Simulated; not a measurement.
# AlNH (doublet): one geometry, many settings at distance N2–H3 = 1.016 Å

Aim: run AlNH (doublet) at one geometry under a spread of methods and options, and see what each costs and gives.

Program: an electronic-structure code, Gaussian basis. Level of theory: the settings change from run to run. These are calculated values, not measurements.

18 further runs of the same task are left out: 1 for a mislabelled method, 1 for a known fault of the program, 15 that didn't finish, 1 set aside as unsound or not needed.

### Step 1. The system

The geometry derives from a PBE0/def2-TZVP stationary point (not a proven minimum). One bond is set to the value named and the two fragments are kept rigid.

3 atoms, charge 0, spin multiplicity 2.

Atoms are counted from 1 here; the program's logs count them from 0.

Bond lengths: Al1–N2 1.737 Å, N2–H3 1.016 Å. Angles: Al1–N2–H3 130.8°.

### Step 2. CCSDT(Q)/B/6-31G

in.yaml reads:

```yaml
crystal:
  periodic: [false, false, false]
  atoms:
    - {symbol: Al, position_ang: [0.000000, 0.032676, 0.636525]}
    - {symbol: N, position_ang: [0.000000, -0.106661, -1.095305]}
    - {symbol: H, position_ang: [0.000000, 0.607486, -1.818390]}
basis:
  gaussian: {orbitals: 6-31G, fitting: {mean_field: def2-universal-jkfit}}
magnetization: {spin_polarized: false, initial_magnetization: 1}
hamiltonian: {xc: {name: r2SCAN}}
correlation: {method: ccsdt_q_b, electrons: all}
```

Launch:

```
> dft run in.yaml --threads 1 --pin off --events-out ev --progress --plain --max-ram 2393MiB
```

Log:

```text
Functional definition: r2SCAN
  name "r2SCAN"
  cite "Furness, Kaplan, Ning, Perdew & Sun, J. Phys. Chem. Lett. 11, 8208 (2020) doi:10.1021/acs.jpclett.0c02405"
  cite "Furness, Kaplan, Ning, Perdew & Sun, J. Phys. Chem. Lett. 11, 9248 (2020) doi:10.1021/acs.jpclett.0c03077"
  parent r2scan
  parameter k0 = 0.174
  parameter k1 = 0.065
  parameter a1 = 4.9479
  exchange = r2scan_x(k0 = k0, k1 = k1, a1 = a1)
  correlation = r2scan_c
223 factors; integrals over basis functions are off by at most 2.5e-2 eV
mean field evaluation 1: about -8082.8159 eV, gradient 7.4e1 eV
mean field evaluation 2: about -8082.8169 eV, gradient 7.4e1 eV
mean field evaluation 4: about -8087.9119 eV, gradient 5.1e1 eV
mean field evaluation 8: about -8097.9428 eV, gradient 8.6e0 eV
mean field evaluation 16: about -8098.2652 eV, gradient 2.2e-3 eV
mean field evaluation 32: about -8097.8896 eV, gradient 5.5e-1 eV
mean field evaluation 64: about -8055.5838 eV, gradient 4.0e1 eV
mean field -8098.26524237 eV, -297.6057584558 hartree, gradient 5.5e-6 eV, S^2 0.750000; 7 other end points of the search recorded, 0 dependent functions left out
mean field evaluation 96: about -8077.7224 eV, gradient 1.7e-1 eV
mean field evaluation 128: about -8075.2850 eV, gradient 7.1e-1 eV
mean field evaluation 160: about -8075.2382 eV, gradient 6.1e0 eV
reference -8076.50404056 eV, -296.8060490394 hartree; 11, 10 occupied and 13, 14 virtual orbitals, 223 factors
second order -4.87505230 eV of doubles, -0.40577034 eV of singles
cycle   1  -4.53338905 eV  change    7.6e-1 eV  update   1.6e-1
cycle   2  -5.04129700 eV  change   -5.1e-1 eV  update   1.2e-1
cycle   3  -5.25523042 eV  change   -2.1e-1 eV  update   3.3e-2
cycle   4  -5.32005706 eV  change   -6.5e-2 eV  update   1.7e-2
cycle   5  -5.32577597 eV  change   -5.7e-3 eV  update   9.1e-3
cycle   6  -5.32601067 eV  change   -2.3e-4 eV  update   5.0e-3
cycle   7  -5.32958967 eV  change   -3.6e-3 eV  update   3.3e-3
cycle   8  -5.33063092 eV  change   -1.0e-3 eV  update   2.2e-3
cycle   9  -5.32948190 eV  change    1.1e-3 eV  update   1.6e-3
cycle  10  -5.32868921 eV  change    7.9e-4 eV  update   9.3e-4
cycle  11  -5.32947218 eV  change   -7.8e-4 eV  update   5.6e-4
cycle  12  -5.32891764 eV  change    5.5e-4 eV  update   3.6e-4
cycle  13  -5.32895576 eV  change   -3.8e-5 eV  update   1.7e-4
cycle  14  -5.32901151 eV  change   -5.6e-5 eV  update   9.8e-5
cycle  15  -5.32895948 eV  change    5.2e-5 eV  update   5.5e-5
cycle  16  -5.32895559 eV  change    3.9e-6 eV  update   2.8e-5
cycle  17  -5.32894639 eV  change    9.2e-6 eV  update   1.7e-5
cycle  18  -5.32895229 eV  change   -5.9e-6 eV  update   9.2e-6
cycle  19  -5.32895824 eV  change   -6.0e-6 eV  update   5.5e-6
cycle  20  -5.32896478 eV  change   -6.5e-6 eV  update   3.5e-6
cycle  21  -5.32896676 eV  change   -2.0e-6 eV  update   2.2e-6
perturbative correction -0.04227217 eV, -0.0015534735 hartree
Total energy: -8081.87527948 eV, -297.0034384293 hartree
```

It took 24 s on 1 thread of Arm Neoverse V1, shared host; peak memory 0.51 GiB.

From the report: correlation -5.3712 eV; T1 0.018; largest double amplitude 0.12. The orbitals are Kohn-Sham ones, so correlation energy and T1 don't compare with those on Hartree-Fock orbitals.

### Step 3. MP2 on UHF/cc-pVDZ

in.yaml reads:

```yaml
crystal:
  periodic: [false, false, false]
  atoms:
    - {symbol: Al, position_ang: [0.000000, 0.032676, 0.636525]}
    - {symbol: N, position_ang: [0.000000, -0.106661, -1.095305]}
    - {symbol: H, position_ang: [0.000000, 0.607486, -1.818390]}
basis:
  gaussian: {orbitals: cc-pVDZ}
magnetization: {spin_polarized: true, initial_magnetization: 1}
correlation: {method: mp2, electrons: outside_noble_gas}
output: {forces: true}
```

Launched as before.

Log:

```text
Functional definition: HF
  name "HF"
  cite "Fock, Z. Phys. 61, 126 (1930) doi:10.1007/BF01340294"
  parent pbe
  exchange = exact_x
  correlation = 0
362 factors; integrals over basis functions are off by at most 1.2e-3 eV
mean field evaluation 1: about -8072.7338 eV, gradient 3.1e1 eV
mean field evaluation 2: about -8072.7359 eV, gradient 3.1e1 eV
mean field evaluation 4: about -8078.1115 eV, gradient 3.1e0 eV
mean field evaluation 8: about -8078.9830 eV, gradient 8.8e-1 eV
mean field evaluation 16: about -8079.0483 eV, gradient 2.2e-6 eV
mean field evaluation 32: about -8072.7338 eV, gradient 3.1e1 eV
mean field evaluation 64: about -8077.7862 eV, gradient 6.2e0 eV
mean field evaluation 96: about -8076.8609 eV, gradient 7.3e-2 eV
mean field evaluation 128: about -8079.0521 eV, gradient 2.6e-1 eV
mean field evaluation 160: about -8079.0295 eV, gradient 1.1e0 eV
mean field evaluation 192: about -8078.0083 eV, gradient 7.8e-1 eV
mean field evaluation 224: about -8079.0483 eV, gradient 6.4e-3 eV
mean field -8079.09016444 eV, -296.9010873391 hartree, gradient 2.7e-6 eV, S^2 0.932090; 19 other end points of the search recorded, 0 dependent functions left out
6 core orbitals not correlated: weight in the atoms' cores, before any rotation towards them, 1.000 or more for the frozen orbitals, at most 0.000 for the correlated occupied ones
reference -8079.09016444 eV, -296.9010873391 hartree; 5, 4 occupied and 26, 27 virtual orbitals, 362 factors
second order -4.77839009 eV of doubles, -0.00000000 eV of singles
the calculation of the forces begins
Total energy: -8083.86855453 eV, -297.0766899361 hartree
Atom 0 at     0.000000     0.032676     0.636525 Å, force    -0.000000    -0.002994     2.231871 eV/Å
Atom 1 at     0.000000    -0.106661    -1.095305 Å, force    -0.000000    -0.127844    -1.656672 eV/Å
Atom 2 at     0.000000     0.607486    -1.818390 Å, force     0.000000     0.130838    -0.575199 eV/Å
Dipole moment:     0.165642     0.151747    -0.154632 e Å
```

It took 1.7 s on 1 thread of Arm Neoverse V1, shared host.

From the report: ⟨S²⟩ of the determinant 0.932 (pure doublet: 0.75).

### Step 4. CASSCF(3,9)/6-31G

in.yaml reads:

```yaml
crystal:
  periodic: [false, false, false]
  atoms:
    - {symbol: Al, position_ang: [0.000000, 0.032676, 0.636525]}
    - {symbol: N, position_ang: [0.000000, -0.106661, -1.095305]}
    - {symbol: H, position_ang: [0.000000, 0.607486, -1.818390]}
basis:
  gaussian: {orbitals: 6-31G}
magnetization: {spin_polarized: false, initial_magnetization: 1}
correlation: {active_space: {window: {electrons: 3, orbitals: 9}}}
```

Same command.

Log:

```text
Functional definition: HF
  name "HF"
  cite "Fock, Z. Phys. 61, 126 (1930) doi:10.1007/BF01340294"
  parent pbe
  exchange = exact_x
  correlation = 0
302 factors; integrals over basis functions are off by at most 2.7e-4 eV
mean field evaluation 1: about -8071.1681 eV, gradient 4.1e1 eV
mean field evaluation 2: about -8071.1709 eV, gradient 4.1e1 eV
mean field evaluation 4: about -8076.5651 eV, gradient 3.6e0 eV
mean field evaluation 8: about -8076.4980 eV, gradient 3.8e0 eV
mean field evaluation 16: about -8077.5723 eV, gradient 7.3e-4 eV
mean field evaluation 32: about -8077.6130 eV, gradient 8.9e-4 eV
mean field evaluation 64: about -8077.5722 eV, gradient 5.1e-2 eV
mean field evaluation 96: about -8077.6024 eV, gradient 1.1e-1 eV
mean field evaluation 128: about -8074.8690 eV, gradient 1.2e1 eV
mean field evaluation 160: about -8077.5663 eV, gradient 4.4e-1 eV
mean field -8077.61295064 eV, -296.8468007332 hartree, gradient 1.7e-6 eV, S^2 0.750000; 11 other end points of the search recorded, 0 dependent functions left out
reference -8077.61295064 eV, -296.8468007332 hartree; 11, 10 occupied and 13, 14 virtual orbitals, 302 factors
state -8078.44163725 eV, -296.8772544044 hartree
Total energy: -8078.44163725 eV, -296.8772544044 hartree
```

Run time: 4.4 s. Hardware: 1 thread of Arm Neoverse V1, shared host.

From the report: 324 determinants; active occupations 1.88, 1.00, 0.07, 0.03, 0.01, 0.00, 0.00, 0.00, 0.00.

### Step 5. All runs side by side

Where basis and cores are those of an earlier FCI/6-31G run (-8081.7577 eV), and the state is the same kind, the miss against it is given.

| level | correlated | functions | energy (eV) | from FCI (meV) | time |
| --- | --- | --- | --- | --- | --- |
| CCSDT(Q)/B/6-31G (on r2SCAN orbitals) | all | 24 | -8081.8753 |  | 24 s |
| MP2 on UHF/cc-pVDZ | outside noble gas | 37 | -8083.8686 |  | 1.7 s |
| CASSCF(3,9)/6-31G |  | 24 | -8078.4416 | 3316.1 | 4.4 s |

### Step 6. Outcome

| quantity | value |
| --- | --- |
| runs | 3 |
| quickest | MP2 on UHF/cc-pVDZ, 1.7 s |
| slowest | CCSDT(Q)/B/6-31G (on r2SCAN orbitals), 24 s |

**Reading.** Total energies in different bases, with other cores or another treatment of relativity can't be set against each other. CCSDT(Q)/B/6-31G (on r2SCAN orbitals) took 14 times as long as MP2 on UHF/cc-pVDZ; the jobs differ in more than the method. Hartree-Fock, CASSCF and CASCI lack dynamic correlation by design.
